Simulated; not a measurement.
### Question
LaAlO₃ in space group R-3c (No. 167; La on 6a, Al on 6b, O on 18e) is relaxed with PBE in a plane-wave PAW code. What lattice parameters of the conventional cell result?

### Answer
a = 5.413 Å, c = 13.193 Å.

### Question
Give the free coordinates with the occupied sites.

### Answer
In one choice of origin and axes:

| atom | site | symmetry | x | y | z |
|---|---|---|---|---|---|
| La | 6a | 32 | 0.0000 | 0.0000 | 0.2500 |
| Al | 6b | -3. | 0.0000 | 0.0000 | 0.0000 |
| O | 18e | .2 | 0.4611 | 0.4611 | 0.2500 |

### Question
Is it a metal or does it have a gap at this level?

### Answer
A gap of 4.02 eV, indirect.

Measured, for comparison: a (Å) 5.360 [0 K or low temperature; 4 K; as given in arXiv:2109.13345] against 5.413; c (Å) 13.086 [0 K or low temperature; 4 K; as given in arXiv:2109.13345] against 13.193. The calculation is for a static lattice.

Symmetry was held in the PBE relaxation. Scalar-relativistic: spin–orbit coupling is off unless named, which matters more the heavier the elements.

Potentials: the later of the program's two PAW sets.
